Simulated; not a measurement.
# AlPNH (triplet): one geometry, many settings at a displaced geometry (v2)

Aim: run AlPNH (triplet) at one geometry under a spread of methods and options, and see what each costs and gives.

Method: the settings change from run to run; program: unnamed code, Gaussian basis.

32 further runs of the same task are left out: 6 for a known fault of the program, 15 that didn't finish, 11 set aside as unsound or not needed.

### 1 The system

The geometry is a PBE0/def2-TZVP stationary point (not a proven minimum) with its atoms shifted at random (size 0.100 Å).

4 atoms, charge 0, spin multiplicity 3.

Atoms are counted from 1 here; the program's logs count them from 0.

Bond lengths: Al1–N2 1.768 Å, Al1–H4 1.542 Å, N2–P3 1.542 Å. Angles: N2–Al1–H4 120.2°, Al1–N2–P3 167.5°.

Geometry (Å):

```
Al    0.0692   -0.1030    1.7182
N    -0.0957    0.0932   -0.0310
P    -0.0191    0.0107   -1.5686
H     0.0640    1.1329    2.6407
```

### 2 BCCD(T) on ROHF/6-31G

in.yaml reads:

```yaml
crystal:
  periodic: [false, false, false]
  atoms:
    - {symbol: Al, position_ang: [0.069180, -0.103007, 1.718151]}
    - {symbol: N, position_ang: [-0.095694, 0.093250, -0.031001]}
    - {symbol: P, position_ang: [-0.019073, 0.010695, -1.568612]}
    - {symbol: H, position_ang: [0.064035, 1.132906, 2.640714]}
basis:
  gaussian: {orbitals: 6-31G, fitting: {mean_field: def2-universal-jkfit}}
magnetization: {spin_polarized: false, initial_magnetization: 2}
correlation: {method: bccd_t, electrons: outside_noble_gas}
```

Started as:

```console
> dft run in.yaml --threads 1 --pin off --events-out ev --progress --plain --max-ram 2393MiB
```

Output:

```text
Functional definition: HF
  name "HF"
  cite "Fock, Z. Phys. 61, 126 (1930) doi:10.1007/BF01340294"
  parent pbe
  exchange = exact_x
  correlation = 0
351 factors; integrals over basis functions are off by at most 9.0e-2 eV
mean field evaluation 1: about -17344.6612 eV, gradient 3.1e1 eV
mean field evaluation 2: about -17344.8165 eV, gradient 3.4e1 eV
mean field evaluation 4: about -17348.0372 eV, gradient 1.3e0 eV
mean field evaluation 8: about -17348.0765 eV, gradient 4.4e-5 eV
mean field evaluation 16: about -17348.0756 eV, gradient 1.2e-1 eV
mean field evaluation 32: about -17347.8597 eV, gradient 2.2e0 eV
mean field evaluation 64: about -17345.0161 eV, gradient 4.4e0 eV
mean field evaluation 96: about -17345.0374 eV, gradient 2.5e-1 eV
mean field evaluation 128: about -17342.2886 eV, gradient 4.1e0 eV
mean field evaluation 160: about -17345.1499 eV, gradient 6.0e0 eV
mean field evaluation 192: about -17343.8993 eV, gradient 6.2e-2 eV
mean field evaluation 224: about -17342.5798 eV, gradient 5.8e0 eV
mean field evaluation 256: about -17343.3373 eV, gradient 1.7e-1 eV
mean field -17348.07645340 eV, -637.5300507140 hartree, gradient 1.9e-6 eV, S^2 2.000000; 10 other end points of the search recorded, 0 dependent functions left out
mean field evaluation 288: about -17347.7777 eV, gradient 3.4e0 eV
mean field evaluation 320: about -17347.2261 eV, gradient 6.8e0 eV
determinant -17348.07645340 eV, -637.5300507140 hartree, with singles and doubles -17353.81036322 eV, -637.7407680132 hartree
determinant -17347.72124328 eV, -637.5169969828 hartree, with singles and doubles -17353.23447683 eV, -637.7196045786 hartree
determinant -17345.13443106 eV, -637.4219333871 hartree, with singles and doubles -17351.39378244 eV, -637.6519603075 hartree
determinant -17345.03413200 eV, -637.4182474647 hartree, with singles and doubles -17350.82166142 eV, -637.6309352479 hartree
determinant -17344.75408198 eV, -637.4079558162 hartree, with singles and doubles -17351.29506427 eV, -637.6483324819 hartree
11 core orbitals not correlated: weight in the atoms' cores, before any rotation towards them, 1.000 or more for the frozen orbitals, at most 0.000 for the correlated occupied ones
reference -17348.07645340 eV, -637.5300507140 hartree; 8, 6 occupied and 18, 20 virtual orbitals, 351 factors
second order -5.36935950 eV of doubles, -0.03968216 eV of singles
cycle   1  -5.68414559 eV  change    5.0e-2 eV  update   2.7e-2
cycle   2  -5.70088059 eV  change   -1.7e-2 eV  update   1.3e-2
cycle   3  -5.70625873 eV  change   -5.4e-3 eV  update   6.3e-3
cycle   4  -5.69967462 eV  change    6.6e-3 eV  update   4.4e-3
cycle   5  -5.70168016 eV  change   -2.0e-3 eV  update   2.7e-3
cycle   6  -5.70148552 eV  change    1.9e-4 eV  update   9.4e-4
cycle   7  -5.70192621 eV  change   -4.4e-4 eV  update   3.8e-4
cycle   8  -5.70210400 eV  change   -1.8e-4 eV  update   2.4e-4
cycle   9  -5.70208281 eV  change    2.1e-5 eV  update   1.8e-4
cycle  10  -5.70206936 eV  change    1.3e-5 eV  update   1.5e-4
cycle  11  -5.70210443 eV  change   -3.5e-5 eV  update   1.2e-4
cycle  12  -5.70206019 eV  change    4.4e-5 eV  update   8.7e-5
cycle  13  -5.70209648 eV  change   -3.6e-5 eV  update   5.1e-5
cycle  14  -5.70207283 eV  change    2.4e-5 eV  update   2.4e-5
cycle  15  -5.70207607 eV  change   -3.2e-6 eV  update   1.1e-5
perturbative correction -0.26461613 eV, -0.0097244633 hartree
Total energy: -17354.04314560 eV, -637.7493226080 hartree
```

Run time: 25 s. Hardware: 1 thread of Intel Xeon at 2.50GHz, shared host.

From the report: correlation -5.9667 eV; largest double amplitude 0.06.

### 3 BCCD(T) on ROHF/cc-pVDZ

Changes to in.yaml since step 2:

```diff
@@ -8,4 +8,6 @@
 basis:
-  gaussian: {orbitals: 6-31G, fitting: {mean_field: def2-universal-jkfit}}
+  gaussian: {orbitals: cc-pVDZ}
 magnetization: {spin_polarized: false, initial_magnetization: 2}
 correlation: {method: bccd_t, electrons: outside_noble_gas}
+scf: {lower_state_search: off}
+output: {forces: true}
```

Launched as before.

Output:

```text
Functional definition: HF
  name "HF"
  cite "Fock, Z. Phys. 61, 126 (1930) doi:10.1007/BF01340294"
  parent pbe
  exchange = exact_x
  correlation = 0
these checks for a lower state are left out or cut short: starts, cluster_reference, orbital_swaps, neighbouring_geometries, increment
552 factors; integrals over basis functions are off by at most 9.9e-4 eV
mean field evaluation 1: about -17347.6107 eV, gradient 3.2e1 eV
mean field evaluation 2: about -17347.6169 eV, gradient 3.2e1 eV
mean field evaluation 4: about -17350.8801 eV, gradient 4.2e0 eV
mean field evaluation 8: about -17351.1062 eV, gradient 2.2e-1 eV
mean field -17351.10815136 eV, -637.6414635590 hartree, gradient 3.0e-6 eV, S^2 2.000000; 0 other end points of the search recorded, 0 dependent functions left out
11 core orbitals not correlated: weight in the atoms' cores, before any rotation towards them, 1.000 or more for the frozen orbitals, at most 0.000 for the correlated occupied ones
reference -17351.10815136 eV, -637.6414635590 hartree; 8, 6 occupied and 36, 38 virtual orbitals, 552 factors
second order -8.45769706 eV of doubles, -0.08595895 eV of singles
cycle   1  -8.64439672 eV  change   -9.9e-2 eV  update   1.2e-1
cycle   2  -9.00237507 eV  change   -3.6e-1 eV  update   4.6e-2
cycle   3  -9.12870517 eV  change   -1.3e-1 eV  update   3.3e-2
cycle   4  -9.13687560 eV  change   -8.2e-3 eV  update   1.8e-2
cycle   5  -9.12941267 eV  change    7.5e-3 eV  update   1.1e-2
cycle   6  -9.12719197 eV  change    2.2e-3 eV  update   5.6e-3
cycle   7  -9.12595255 eV  change    1.2e-3 eV  update   2.6e-3
cycle   8  -9.12706042 eV  change   -1.1e-3 eV  update   1.4e-3
cycle   9  -9.12689508 eV  change    1.7e-4 eV  update   7.7e-4
cycle  10  -9.12681188 eV  change    8.3e-5 eV  update   5.1e-4
cycle  11  -9.12712773 eV  change   -3.2e-4 eV  update   3.9e-4
cycle  12  -9.12702332 eV  change    1.0e-4 eV  update   3.4e-4
cycle  13  -9.12712324 eV  change   -1.0e-4 eV  update   3.0e-4
cycle  14  -9.12729199 eV  change   -1.7e-4 eV  update   2.5e-4
cycle  15  -9.12703083 eV  change    2.6e-4 eV  update   1.9e-4
cycle  16  -9.12711721 eV  change   -8.6e-5 eV  update   1.2e-4
cycle  17  -9.12707305 eV  change    4.4e-5 eV  update   6.2e-5
cycle  18  -9.12709198 eV  change   -1.9e-5 eV  update   2.7e-5
cycle  19  -9.12709372 eV  change   -1.7e-6 eV  update   1.3e-5
cycle  20  -9.12709016 eV  change    3.6e-6 eV  update   6.7e-6
cycle  21  -9.12709158 eV  change   -1.4e-6 eV  update   3.4e-6
cycle  22  -9.12709267 eV  change   -1.1e-6 eV  update   1.6e-6
cycle  23  -9.12709297 eV  change   -3.0e-7 eV  update   9.3e-7
cycle  24  -9.12709286 eV  change    1.1e-7 eV  update   6.1e-7
cycle  25  -9.12709293 eV  change   -6.5e-8 eV  update   3.6e-7
cycle  26  -9.12709283 eV  change    9.9e-8 eV  update   2.0e-7
cycle  27  -9.12709283 eV  change   -3.4e-9 eV  update   1.1e-7
perturbative correction -0.43895029 eV, -0.0161311258 hartree
the calculation of the forces begins
mean field evaluation 16: about -17351.1082 eV, gradient 3.0e-6 eV
Total energy: -17360.67419448 eV, -637.9930091597 hartree
Atom 0 at     0.069180    -0.103007     1.718151 Å, force     0.064206    -0.813719     0.812853 eV/Å
Atom 1 at    -0.095694     0.093250    -0.031001 Å, force    -0.035060     0.211312     0.475148 eV/Å
Atom 2 at    -0.019073     0.010695    -1.568612 Å, force    -0.008572    -0.056021    -1.711406 eV/Å
Atom 3 at     0.064035     1.132906     2.640714 Å, force    -0.020574     0.658428     0.423405 eV/Å
Dipole moment:     0.037855    -0.074554    -0.096313 e Å
Checks for a lower state left out: starts, cluster_reference, orbital_swaps, neighbouring_geometries, increment
```

It took 36 s on 1 thread of Intel Xeon at 2.50GHz, shared host; peak memory 0.27 GiB.

From the report: correlation -9.5660 eV; largest double amplitude 0.06.

### 4 CCSD on ROHF/cc-pVDZ

Changes to in.yaml since step 3:

```diff
@@ -10,4 +10,4 @@
 magnetization: {spin_polarized: false, initial_magnetization: 2}
-correlation: {method: bccd_t, electrons: outside_noble_gas}
-scf: {lower_state_search: off}
+correlation: {method: ccsd, electrons: outside_noble_gas}
+scf: {omitted_lower_state_checks: [cluster_reference]}
 output: {forces: true}
```

Launched as before.

Output:

```text
Functional definition: HF
  name "HF"
  cite "Fock, Z. Phys. 61, 126 (1930) doi:10.1007/BF01340294"
  parent pbe
  exchange = exact_x
  correlation = 0
these checks for a lower state are left out or cut short: cluster_reference
552 factors; integrals over basis functions are off by at most 9.9e-4 eV
mean field evaluation 1: about -17347.6107 eV, gradient 3.2e1 eV
mean field evaluation 2: about -17347.6169 eV, gradient 3.2e1 eV
mean field evaluation 4: about -17350.8801 eV, gradient 4.2e0 eV
mean field evaluation 8: about -17351.1062 eV, gradient 2.2e-1 eV
mean field evaluation 16: about -17351.0277 eV, gradient 6.9e-1 eV
mean field evaluation 32: about -17350.8076 eV, gradient 1.9e-1 eV
mean field evaluation 64: about -17351.1082 eV, gradient 6.3e-5 eV
mean field -17351.10815136 eV, -637.6414635590 hartree, gradient 3.0e-6 eV, S^2 2.000000; 6 other end points of the search recorded, 0 dependent functions left out
11 core orbitals not correlated: weight in the atoms' cores, before any rotation towards them, 1.000 or more for the frozen orbitals, at most 0.000 for the correlated occupied ones
reference -17351.10815136 eV, -637.6414635590 hartree; 8, 6 occupied and 36, 38 virtual orbitals, 552 factors
second order -8.45769706 eV of doubles, -0.08595895 eV of singles
cycle   1  -8.61540611 eV  change   -7.0e-2 eV  update   1.2e-1
cycle   2  -9.00754682 eV  change   -3.9e-1 eV  update   4.3e-2
cycle   3  -9.14552909 eV  change   -1.4e-1 eV  update   2.9e-2
cycle   4  -9.14530264 eV  change    2.3e-4 eV  update   1.4e-2
cycle   5  -9.15313258 eV  change   -7.8e-3 eV  update   8.3e-3
cycle   6  -9.15302109 eV  change    1.1e-4 eV  update   3.6e-3
cycle   7  -9.15419836 eV  change   -1.2e-3 eV  update   1.4e-3
cycle   8  -9.15468308 eV  change   -4.8e-4 eV  update   7.3e-4
cycle   9  -9.15450595 eV  change    1.8e-4 eV  update   5.1e-4
cycle  10  -9.15452959 eV  change   -2.4e-5 eV  update   4.1e-4
cycle  11  -9.15468949 eV  change   -1.6e-4 eV  update   3.5e-4
cycle  12  -9.15467311 eV  change    1.6e-5 eV  update   3.0e-4
cycle  13  -9.15477376 eV  change   -1.0e-4 eV  update   2.2e-4
cycle  14  -9.15460050 eV  change    1.7e-4 eV  update   1.4e-4
cycle  15  -9.15458334 eV  change    1.7e-5 eV  update   7.5e-5
cycle  16  -9.15466034 eV  change   -7.7e-5 eV  update   3.6e-5
cycle  17  -9.15467097 eV  change   -1.1e-5 eV  update   1.7e-5
cycle  18  -9.15466722 eV  change    3.8e-6 eV  update   9.9e-6
cycle  19  -9.15465221 eV  change    1.5e-5 eV  update   5.7e-6
cycle  20  -9.15464627 eV  change    5.9e-6 eV  update   3.2e-6
cycle  21  -9.15464760 eV  change   -1.3e-6 eV  update   1.5e-6
cycle  22  -9.15464807 eV  change   -4.7e-7 eV  update   6.1e-7
cycle  23  -9.15464815 eV  change   -8.2e-8 eV  update   3.2e-7
cycle  24  -9.15464805 eV  change    1.1e-7 eV  update   1.6e-7
cycle  25  -9.15464804 eV  change    6.4e-9 eV  update   9.5e-8
the calculation of the forces begins
Total energy: -17360.26279940 eV, -637.9778906692 hartree
Atom 0 at     0.069180    -0.103007     1.718151 Å, force     0.056744    -0.791678     0.714471 eV/Å
Atom 1 at    -0.095694     0.093250    -0.031001 Å, force    -0.010591     0.162691     0.072794 eV/Å
Atom 2 at    -0.019073     0.010695    -1.568612 Å, force    -0.027528    -0.022036    -1.200458 eV/Å
Atom 3 at     0.064035     1.132906     2.640714 Å, force    -0.018626     0.651022     0.413193 eV/Å
Dipole moment:     0.039621    -0.077057    -0.093253 e Å
Checks for a lower state left out: cluster_reference
```

Wall time 30 s (1 thread of Intel Xeon at 2.50GHz, shared host).

From the report: correlation -9.1546 eV; T1 0.037; largest double amplitude 0.07.

### 5 CCSDT(Q)/B/STO-3G

in.yaml reads:

```yaml
crystal:
  periodic: [false, false, false]
  atoms:
    - {symbol: Al, position_ang: [0.069180, -0.103007, 1.718151]}
    - {symbol: N, position_ang: [-0.095694, 0.093250, -0.031001]}
    - {symbol: P, position_ang: [-0.019073, 0.010695, -1.568612]}
    - {symbol: H, position_ang: [0.064035, 1.132906, 2.640714]}
basis:
  gaussian: {orbitals: STO-3G, fitting: {mean_field: def2-universal-jkfit}}
magnetization: {spin_polarized: true, initial_magnetization: 2}
hamiltonian: {xc: {name: PBE}}
correlation: {method: ccsdt_q_b, electrons: valence}
accuracy: high
scf: {lower_state_search: off}
output: {forces: true}
```

Launched as before.

Output:

```text
Functional definition: PBE
  name "PBE"
  cite "Perdew, Burke & Ernzerhof, Phys. Rev. Lett. 77, 3865 (1996) doi:10.1103/PhysRevLett.77.3865"
  parent pbe
  parameter kappa = 0.804
  parameter beta = 0.06672455060314922
  exchange = pbe_x(kappa = kappa, mu = beta*pi^2/3)
  correlation = pbe_c(beta = beta)
these checks for a lower state are left out or cut short: starts, cluster_reference, orbital_swaps, neighbouring_geometries, increment
351 factors; integrals over basis functions are off by at most 8.1e-3 eV
mean field evaluation 1: about -17166.6052 eV, gradient 3.0e1 eV
mean field evaluation 2: about -17166.6056 eV, gradient 3.0e1 eV
mean field evaluation 4: about -17173.7415 eV, gradient 6.9e0 eV
mean field evaluation 8: about -17174.3916 eV, gradient 5.3e-1 eV
mean field evaluation 16: about -17174.3935 eV, gradient 2.2e-5 eV
mean field -17174.39346287 eV, -631.1473185385 hartree, gradient 7.7e-8 eV, S^2 2.009092; 0 other end points of the search recorded, 0 dependent functions left out
11 core orbitals not correlated: weight in the atoms' cores, before any rotation towards them, 0.999 or more for the frozen orbitals, at most 0.000 for the correlated occupied ones
reference -17146.36026855 eV, -630.1171176488 hartree; 8, 6 occupied and 5, 7 virtual orbitals, 351 factors
second order -4.58204242 eV of doubles, -0.43006514 eV of singles
cycle   1  -4.51022318 eV  change    4.9e-1 eV  update   1.5e-1
cycle   2  -4.96928687 eV  change   -4.6e-1 eV  update   9.1e-2
cycle   3  -5.18465392 eV  change   -2.2e-1 eV  update   2.5e-2
cycle   4  -5.20501381 eV  change   -2.0e-2 eV  update   9.6e-3
cycle   5  -5.20350645 eV  change    1.5e-3 eV  update   5.6e-3
cycle   6  -5.20665795 eV  change   -3.2e-3 eV  update   3.2e-3
cycle   7  -5.20858636 eV  change   -1.9e-3 eV  update   2.0e-3
cycle   8  -5.20765043 eV  change    9.4e-4 eV  update   1.1e-3
cycle   9  -5.20794168 eV  change   -2.9e-4 eV  update   5.6e-4
cycle  10  -5.20837269 eV  change   -4.3e-4 eV  update   3.6e-4
cycle  11  -5.20841141 eV  change   -3.9e-5 eV  update   2.8e-4
cycle  12  -5.20860729 eV  change   -2.0e-4 eV  update   2.2e-4
cycle  13  -5.20846526 eV  change    1.4e-4 eV  update   1.6e-4
cycle  14  -5.20847292 eV  change   -7.7e-6 eV  update   9.8e-5
cycle  15  -5.20849892 eV  change   -2.6e-5 eV  update   5.8e-5
cycle  16  -5.20850096 eV  change   -2.0e-6 eV  update   3.3e-5
cycle  17  -5.20848313 eV  change    1.8e-5 eV  update   2.2e-5
cycle  18  -5.20847808 eV  change    5.1e-6 eV  update   1.3e-5
cycle  19  -5.20846709 eV  change    1.1e-5 eV  update   7.7e-6
cycle  20  -5.20846562 eV  change    1.5e-6 eV  update   4.7e-6
cycle  21  -5.20846966 eV  change   -4.0e-6 eV  update   2.4e-6
cycle  22  -5.20846965 eV  change    1.4e-8 eV  update   1.4e-6
cycle  23  -5.20847150 eV  change   -1.9e-6 eV  update   8.5e-7
cycle  24  -5.20847170 eV  change   -2.1e-7 eV  update   4.8e-7
cycle  25  -5.20847152 eV  change    1.8e-7 eV  update   3.1e-7
cycle  26  -5.20847161 eV  change   -8.3e-8 eV  update   2.2e-7
cycle  27  -5.20847173 eV  change   -1.3e-7 eV  update   1.5e-7
cycle  28  -5.20847176 eV  change   -2.7e-8 eV  update   1.1e-7
cycle  29  -5.20847174 eV  change    2.2e-8 eV  update   8.5e-8
cycle  30  -5.20847171 eV  change    2.3e-8 eV  update   7.4e-8
cycle  31  -5.20847165 eV  change    6.2e-8 eV  update   5.6e-8
cycle  32  -5.20847152 eV  change    1.3e-7 eV  update   1.6e-7
cycle  33  -5.20847145 eV  change    7.3e-8 eV  update   7.8e-8
cycle  34  -5.20847144 eV  change    9.4e-9 eV  update   4.4e-8
cycle  35  -5.20847144 eV  change    2.6e-9 eV  update   2.3e-8
cycle  36  -5.20847143 eV  change    2.5e-9 eV  update   1.1e-8
cycle  37  -5.20847143 eV  change   8.5e-10 eV  update   5.4e-9
cycle  38  -5.20847143 eV  change    1.4e-9 eV  update   3.1e-9
cycle  39  -5.20847143 eV  change    1.2e-9 eV  update   1.7e-9
perturbative correction -0.02671957 eV, -0.0009819261 hartree
the calculation of the forces begins
Total energy: -17151.59545955 eV, -630.3095073695 hartree
Atom 0 at     0.069180    -0.103007     1.718151 Å, force    -0.054999    -0.120853    -0.353690 eV/Å
Atom 1 at    -0.095694     0.093250    -0.031001 Å, force     0.054448     0.352717     3.085721 eV/Å
Atom 2 at    -0.019073     0.010695    -1.568612 Å, force     0.051164    -0.131283    -2.221246 eV/Å
Atom 3 at     0.064035     1.132906     2.640714 Å, force    -0.050613    -0.100580    -0.510784 eV/Å
Dipole moment:     0.047169    -0.274929     0.158825 e Å
Checks for a lower state left out: starts, cluster_reference, orbital_swaps, neighbouring_geometries, increment
```

Wall time 63 s (1 thread of Intel Xeon at 2.50GHz, shared host); peak memory 0.37 GiB.

From the report: ⟨S²⟩ of the determinant 2.009 (pure triplet: 2.00); correlation -5.2352 eV; T1 0.035; largest double amplitude 0.12. The orbitals are Kohn-Sham ones, so correlation energy and T1 don't compare with those on Hartree-Fock orbitals.

(Part 1 of 2 ends here.)
